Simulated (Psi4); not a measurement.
# C2H2 (acetylene) at HF/STO-3G

Aim: the vertical ionisation energy of C2H2 (acetylene) at HF/STO-3G, from 2 runs. 

The calculation is run with Psi4 1.11.

1 further run of the same task is left out (it didn't finish).

**Experimental background.**

NIST CCCBDB quotes, for the gas: vertical ionisation energy 11.49 eV.

How close the calculation comes is told below.

## Step 1: The structure to begin with

The species is C2H2 (4 atoms), meant as a singlet with charge 0. SMILES: `C#C`. The coordinates come from a PBE0-D4/def2-TZVP relaxation.

Bond lengths: C1–C2 1.197 Å, C1–H3 1.065 Å, C2–H4 1.065 Å. Angles: C1–C2–H4 180.0°, C2–C1–H3 180.0°.

## Step 2: Energy and forces at HF/STO-3G

The input, job.inp:

```
memory 1600 mb

molecule geom {
  0 1
  C      0.155500    -0.542100     0.200400
  C     -0.155500     0.542100    -0.200400
  H      0.432200    -1.506500     0.556900
  H     -0.432200     1.506500    -0.556900
  units angstrom
  symmetry c1
  no_reorient
  no_com
}

set basis STO-3G
set reference rhf
set puream true
set e_convergence 1e-09
set d_convergence 1e-08
set scf_type pk

e_tot, wfn = gradient('hf', return_wfn=True)
print_variables()
```

Command:

```
$ psi4 job.inp job.out -n 1
```

job.out:

```text
[...]
  Running in c1 symmetry.
[...]
  Nuclear repulsion =   24.845404811350292
[...]
  Multiplicity = 1
[...]
  Nalpha       = 7
  Nbeta        = 7
[...]
    Number of basis functions: 12
[...]
   @RHF iter   1:   -75.85322000138646   -1.47191e+00   3.17723e-03 ADIIS/DIIS
[...]
   @RHF iter   6:   -75.85394854840654   -7.11964e-12   2.00673e-09 DIIS
[...]
    Orbital Energies [Eh]
    ---------------------
    Doubly Occupied:
       1A    -11.000539     2A    -10.997480     3A     -0.955238
       4A     -0.705648     5A     -0.608112     6A     -0.350881
       7A     -0.350881
[...]
  @RHF Final Energy:   -75.85394854840654
   => Energetics <=
    Nuclear Repulsion Energy =             24.8454048113502921
    One-Electron Energy =                -151.4611478309244035
    Two-Electron Energy =                  50.7617944711675761
    Total Energy =                        -75.8539485484065352
[...]
 Multipole Moments:
 ------------------------------------------------------------------------------------
     Multipole            Electronic (a.u.)      Nuclear  (a.u.)        Total (a.u.)
 ------------------------------------------------------------------------------------
 L = 1.  Multiply by 2.5417464519 to convert [e a0] to [Debye]
 Dipole X            :          0.0000000            0.0000000            0.0000000
 Dipole Y            :         -0.0000000            0.0000000           -0.0000000
 Dipole Z            :          0.0000000            0.0000000            0.0000000
 Magnitude           :                                                    0.0000000
[...]
  -Total Gradient:
     Atom            X                  Y                   Z
    ------   -----------------  -----------------  -----------------
       1        0.021895566357    -0.076352463674     0.028226693601
       2       -0.021895566357     0.076352463674    -0.028226693601
       3       -0.000353238458     0.001238725387    -0.000458349429
       4        0.000353238458    -0.001238725387     0.000458349429
[...]
```

Wall time 1.8 s (1 thread of Intel Xeon Platinum 8559C (Emerald Rapids), shared host); peak memory 0.19 GiB.

## Step 3: The doublet cation: the energy at UHF/STO-3G

The input, calc.py:

```python
import psi4

psi4.set_memory(1600000000)
psi4.set_num_threads(1)
psi4.set_output_file('psi4.out', False)

m = psi4.geometry("""
1 2
C      0.29385241    -1.02442053     0.37870112
C     -0.29385241     1.02442053    -0.37870112
H      0.81673963    -2.84687241     1.05238848
H     -0.81673963     2.84687241    -1.05238848
units au
symmetry c1
no_reorient
no_com
""")

psi4.set_options({
    'reference': 'uhf',
    'puream': True,
    'e_convergence': 1e-09,
    'd_convergence': 1e-08,
    'scf_type': 'pk',
    'maxiter': 100,
})

E, wfn = psi4.energy("hf/STO-3G", return_wfn=True)
print('E =', round(E, 9))
for k, v in sorted(psi4.core.scalar_variables().items()):
    print(f'{k:45s} {v:18.10f}')
```

Command:

```
$ python calc.py
```

psi4.out:

```text
[...]
  Running in c1 symmetry.
[...]
  Nuclear repulsion =   24.845404823087957
[...]
  Multiplicity = 2
[...]
  Nalpha       = 7
  Nbeta        = 6
[...]
    Number of basis functions: 12
[...]
   @UHF iter   1:   -75.50321960754080   -1.12191e+00   1.45954e-02 ADIIS/DIIS
[...]
   @UHF iter   8:   -75.52739358784360   -3.41061e-13   5.78916e-09 DIIS
[...]
   @S^2 Observed:                7.527791516E-01
[...]
    Orbital Energies [Eh]
    ---------------------
    Alpha Occupied:
       1A    -11.526419     2A    -11.523287     3A     -1.441182
       4A     -1.091312     5A     -1.010326     6A     -0.831309
       7A     -0.787954
    Alpha Virtual:
       8A     -0.081741     9A     -0.040988    10A      0.168188
      11A      0.347304    12A      0.995156
    Beta Occupied:
       1A    -11.514985     2A    -11.512496     3A     -1.344385
[...]
  @UHF Final Energy:   -75.52739358784360
   => Energetics <=
    Nuclear Repulsion Energy =             24.8454048230879572
    One-Electron Energy =                -145.3386851039005023
    Two-Electron Energy =                  44.9658866929689367
    Total Energy =                        -75.5273935878436049
  UHF NO Occupations:
  HONO-2 :    5  A 1.9995037
  HONO-1 :    6  A 1.9991063
[...]
 Multipole Moments:
 ------------------------------------------------------------------------------------
     Multipole            Electronic (a.u.)      Nuclear  (a.u.)        Total (a.u.)
 ------------------------------------------------------------------------------------
 L = 1.  Multiply by 2.5417464519 to convert [e a0] to [Debye]
 Dipole X            :         -0.0000000            0.0000000           -0.0000000
 Dipole Y            :         -0.0000000            0.0000000           -0.0000000
 Dipole Z            :          0.0000000            0.0000000            0.0000000
 Magnitude           :                                                    0.0000000
[...]
```

The script printed:

```text
E = -75.527393588
CURRENT ENERGY                                    -75.5273935878
CURRENT REFERENCE ENERGY                          -75.5273935878
DD SOLVATION ENERGY                                 0.0000000000
HF KINETIC ENERGY                                  74.6003187883
HF POTENTIAL ENERGY                              -150.1277123761
HF TOTAL ENERGY                                   -75.5273935878
HF VIRIAL RATIO                                     2.0124272230
NUCLEAR REPULSION ENERGY                           24.8454048231
ONE-ELECTRON ENERGY                              -145.3386851039
PCM POLARIZATION ENERGY                             0.0000000000
PE ENERGY                                           0.0000000000
SCF ITERATION ENERGY                              -75.5273935878
SCF ITERATIONS                                      8.0000000000
SCF TOTAL ENERGY                                  -75.5273935878
TWO-ELECTRON ENERGY                                44.9658866930
```

Wall time 1.6 s (1 thread of Intel Xeon Platinum 8559C (Emerald Rapids), shared host); peak memory 0.18 GiB.

## Step 4: Results

At HF/STO-3G:

| quantity | value |
| --- | --- |
| singlet C2H2: total energy | -75.85395 Eh |
| singlet C2H2: dipole moment | 0.00 D |
| singlet C2H2: HOMO energy | -9.55 eV |
| singlet C2H2: LUMO energy | 10.84 eV |
| singlet C2H2: HOMO–LUMO gap | 20.39 eV |
| singlet C2H2: largest force on an atom | 4.335 eV/Å |
| doublet cation: total energy | -75.52739 Eh |
| doublet cation: HOMO energy (highest over α and β) | -20.76 eV |
| doublet cation: LUMO energy (lowest over α and β) | -8.23 eV |
| doublet cation: ⟨S²⟩ | 0.753 |
| vertical ionisation energy (to the doublet cation) | 8.886 eV |

Removing an electron at fixed nuclei costs 8.89 eV (857 kJ/mol). The largest force (singlet C2H2) is 4.33 eV/Å: the shape isn't a stationary point for this species at this level. The negative HOMO energy of the first species, 9.55 eV, lies 0.66 eV above that difference. The measured vertical value is 11.49 eV (NIST CCCBDB): this level is 2.60 eV (23 %) too low. In a minimal basis such a difference can be off by several eV, whatever the method.
